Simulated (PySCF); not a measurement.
# CH (SMILES [CH]): U-r2SCAN/def2-TZVPPD

What is the vertical doublet–quartet gap of CH at U-r2SCAN/def2-TZVPPD? The job is set up through a Python script.

Program for the calculation: PySCF 2.14.0.

9 further runs of the same task are left out: 1 that didn't finish, 8 set aside as unsound or not needed.

### 1 The system as given

CH: 2 atoms, total charge 0, spin state doublet. SMILES: `[CH]`. The shape is that of a GFN2-xTB optimisation.

Bond lengths: C1–H2 1.114 Å.

### 2 The energy at U-r2SCAN/def2-TZVPPD

calc.py

```python
from pyscf import gto, dft

molecule = gto.Mole()
molecule.atom = '''
C        0.000000       0.000000       0.000000
H        0.000000       0.000000       1.114340
'''
molecule.max_memory = 1860
molecule.verbose = 3
molecule.spin = 1
molecule.charge = 0
molecule.basis = 'def2-tzvppd'
molecule.build()

ks = dft.UKS(molecule)
ks.xc = 'r2scan'
ks.grids.level = 5
ks.conv_tol = 1e-10
ks.kernel()
if not ks.converged:
    ks = ks.newton().run(ks.mo_coeff, ks.mo_occ)

energy = ks.e_tot
print('E = %.10f Eh' % energy)
```

The run is started by

```sh
$ OMP_NUM_THREADS=1 python calc.py
```

The program printed:

```text
WARN: HOMO -0.166033118422206 >= LUMO -0.166033118422221

SCF not converged.
SCF energy = -38.4624338879136 after 50 cycles  <S^2> = 0.75584034  2S+1 = 2.0058318
converged SCF energy = -38.4624338865722  <S^2> = 0.75583427  2S+1 = 2.0058258
E = -38.4624338866 Eh
```

Wall time 41 s (1 thread of Arm Neoverse V1, shared host); peak memory 0.4 GiB.

### 3 The quartet, same level

input.xyz

```xyz
2
CH
C      0.000000     0.000000     0.000000
H      0.000000     0.000000     1.114340
```

job.py

```python
from pyscf import gto, dft

mol = gto.Mole()
mol.atom = 'input.xyz'
mol.max_memory = 1860
mol.spin = 3
mol.charge = 0
mol.basis = 'def2-tzvppd'
mol.verbose = 4
mol.build()

calc0 = dft.UKS(mol, xc='r2scan')
calc0.grids.level = 5
calc0.conv_tol = 1e-10
calc0.kernel()
if not calc0.converged:
    calc0 = calc0.newton().run(calc0.mo_coeff, calc0.mo_occ)

e_final = calc0.e_tot
print(f'total energy: {e_final:.8f} hartree')
```

The run is started by

```sh
$ OMP_NUM_THREADS=1 python job.py
```

The program printed:

```text
PySCF version 2.14.0

[INPUT] num. atoms = 2
[INPUT] num. electrons = 7
[INPUT] charge = 0
[INPUT] spin (= nelec alpha-beta = 2S) = 3
[INPUT] symmetry False subgroup None
[INPUT] Mole.unit = angstrom
[INPUT] Symbol           X                Y                Z      unit          X                Y                Z       unit  Magmom
[INPUT]  1 C      0.000000000000   0.000000000000   0.000000000000 AA    0.000000000000   0.000000000000   0.000000000000 Bohr   0.0
[INPUT]  2 H      0.000000000000   0.000000000000   1.114340000000 AA    0.000000000000   0.000000000000   2.105797409648 Bohr   0.0

nuclear repulsion = 2.84927694017984
number of shells = 20
number of NR pGTOs = 71
number of NR cGTOs = 54
basis = def2-tzvppd
ecp = {}

******** <class 'pyscf.dft.uks.UKS'> ********
method = UKS
initial guess = minao
damping factor = 0
level_shift factor = 0
DIIS = <class 'pyscf.scf.diis.CDIIS'>
diis_start_cycle = 1
diis_space = 8
diis_damp = 0
SCF conv_tol = 1e-10
SCF conv_tol_grad = None
SCF max_cycles = 50
direct_scf = True
direct_scf_tol = 1e-13
number electrons alpha = 5  beta = 2
XC library pyscf.dft.libxc version 7.0.0
    S. Lehtola, C. Steigemann, M. J.T. Oliveira, and M. A.L. Marques.,  SoftwareX 7, 1–5 (2018)
XC functionals = r2scan
    J. W. Furness, A. D. Kaplan, J. Ning, J. P. Perdew, and J. Sun.,  J. Phys. Chem. Lett. 11, 8208-8215 (2020)
    J. W. Furness, A. D. Kaplan, J. Ning, J. P. Perdew, and J. Sun.,  J. Phys. Chem. Lett. 11, 9248-9248 (2020)
    J. W. Furness, A. D. Kaplan, J. Ning, J. P. Perdew, and J. Sun.,  J. Phys. Chem. Lett. 11, 8208-8215 (2020)
    J. W. Furness, A. D. Kaplan, J. Ning, J. P. Perdew, and J. Sun.,  J. Phys. Chem. Lett. 11, 9248-9248 (2020)
radial grids:
    Treutler-Ahlrichs [JCP 102, 346 (1995); DOI:10.1063/1.469408] (M4) radial grids

becke partition: Becke, JCP 88, 2547 (1988); DOI:10.1063/1.454033
pruning grids: <function nwchem_prune>
grids dens level: 5
symmetrized grids: False
atomic radii adjust function: <function treutler_atomic_radii_adjust>
small_rho_cutoff = 0
Set gradient conv threshold to 1e-05
tot grids = 66520
init E= -38.3554692991832
[... the frontier-level lines of each cycle are left out ...]


cycle= 1 E= -38.4386953479283  delta_E= -0.0832  |g|= 0.102  |ddm|= 0.722
cycle= 2 E= -38.4511071767233  delta_E= -0.0124  |g|= 0.0439  |ddm|= 0.168
cycle= 3 E= -38.4524033779524  delta_E= -0.0013  |g|= 0.0178  |ddm|= 0.0493
cycle= 4 E= -38.4526700334027  delta_E= -0.000267  |g|= 0.00542  |ddm|= 0.0232
cycle= 5 E= -38.4526970709388  delta_E= -2.7e-05  |g|= 0.00209  |ddm|= 0.00755
cycle= 6 E= -38.4527008304218  delta_E= -3.76e-06  |g|= 0.000262  |ddm|= 0.00285
cycle= 7 E= -38.4527009104356  delta_E= -8e-08  |g|= 3.9e-05  |ddm|= 0.000563
cycle= 8 E= -38.4527009121181  delta_E= -1.68e-09  |g|= 5.58e-06  |ddm|= 8.03e-05
cycle= 9 E= -38.4527009121417  delta_E= -2.36e-11  |g|= 5.44e-07  |ddm|= 9.46e-06
Extra cycle  E= -38.4527009121422  delta_E= -4.69e-13  |g|= 2.52e-07  |ddm|= 1.68e-06
converged SCF energy = -38.4527009121422  <S^2> = 3.7528476  2S+1 = 4.0014236
total energy: -38.45270091 hartree
```

Run time: 7.5 s. Hardware: 1 thread of Arm Neoverse V1, shared host; peak memory 0.3 GiB.

### 4 Outcome

Level: U-r2SCAN/def2-TZVPPD.

| quantity | value |
| --- | --- |
| doublet: total energy | -38.46243 Eh |
| doublet: dipole moment | 1.48 D |
| doublet: HOMO energy (highest over α and β) | -6.41 eV |
| doublet: LUMO energy (lowest over α and β) | -4.85 eV |
| doublet: ⟨S²⟩ | 0.756 |
| quartet: total energy | -38.45270 Eh |
| quartet: dipole moment | 0.61 D |
| quartet: HOMO energy (highest over α and β) | -6.51 eV |
| quartet: LUMO energy (lowest over α and β) | -3.96 eV |
| quartet: ⟨S²⟩ | 3.753 |
| vertical energy of the quartet above the doublet | 0.265 eV |

**Reading.** At this shape the quartet lies 0.26 eV (25.6 kJ/mol) above the doublet.
